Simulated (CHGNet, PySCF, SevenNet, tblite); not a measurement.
# Ladder of methods for the cohesive energy of rock-salt LiH

Reference value: 2.49 eV/atom (measured, static lattice: zero-point vibration energy added; as tabulated in Mejia-Rodriguez and Trickey (2018), arXiv:1807.09216).

| level (code) | value (eV/atom) | cell (Å³/atom) |
|---|---|---|
| GFN2-xTB (tblite) | 2.88 | 9.70 |
| CHGNet 0.3.0 | 2.27 | 8.01 |
| CHGNet-r²SCAN | 2.43 | 7.96 |
| SevenNet-l3i5 | 2.28 | 8.05 |
| PBE (PySCF) | 2.36 ± 0.04 | 8.04 |
| PBE0 (PySCF) | 2.37 ± 0.04 | 8.00 |
| Hartree–Fock (PySCF) | … | 8.60 |
| MP2 (PySCF) | … | 8.06 |
| CCSD (PySCF) | 2.49 ± 0.1 | 8.19 |
| CCSD(T) (PySCF) | 2.51 ± 0.1 | 8.15 |

What belongs in the gaps?


- Hartree–Fock (PySCF), value (eV/atom): 1.83 ± 0.04
- MP2 (PySCF), value (eV/atom): 2.39 ± 0.1

Errors against the reference: GFN2-xTB +0.39 eV/atom, CHGNet 0.3.0 -0.22 eV/atom, CHGNet-r²SCAN -0.06 eV/atom, SevenNet-l3i5 -0.21 eV/atom, PBE -0.13 eV/atom, PBE0 -0.12 eV/atom, Hartree–Fock -0.66 eV/atom, MP2 -0.10 eV/atom, CCSD 0.00 eV/atom, CCSD(T) +0.02 eV/atom.

Leaving aside GFN2-xTB (doubt noted below), CHGNet 0.3.0 (doubt noted below), CHGNet-r²SCAN (doubt noted below), SevenNet-l3i5 (doubt noted below): CCSD (0.00 eV/atom) and CCSD(T) (+0.02 eV/atom) come out nearest by their printed values, but with bars of about 0.1 eV/atom on the correlated levels, the rows don't settle which of PBE, PBE0, MP2, CCSD and CCSD(T) is nearest. Farthest off among them: Hartree–Fock (-0.66 eV/atom). Within 0.2 eV/atom: PBE, PBE0, MP2, CCSD, CCSD(T).

A ± on a computed value is a rough bar: the spread of its extrapolation, a floor set from checks against published values, or a statistical error. GFN2-xTB: the free atoms are run in the same model without spin. GFN2-xTB: the method was fitted mainly to molecules. GFN2-xTB: the run uses a supercell at the zone centre in place of a k mesh. CHGNet 0.3.0, CHGNet-r²SCAN, SevenNet-l3i5: free atoms can lie outside what these potentials were trained on. CHGNet 0.3.0: the energies of CHGNet 0.3.0 can hold anion corrections fitted to measured formation enthalpies. MP2, CCSD and CCSD(T) leave the Li 1s shell out of the correlation. Each level is taken at its own relaxed cell.

Machine-learned potentials (CHGNet 0.3.0, CHGNet-r²SCAN, SevenNet-l3i5) are trained on DFT data: a solid inside that data is no test of them.

Differences are worked out from the printed values.
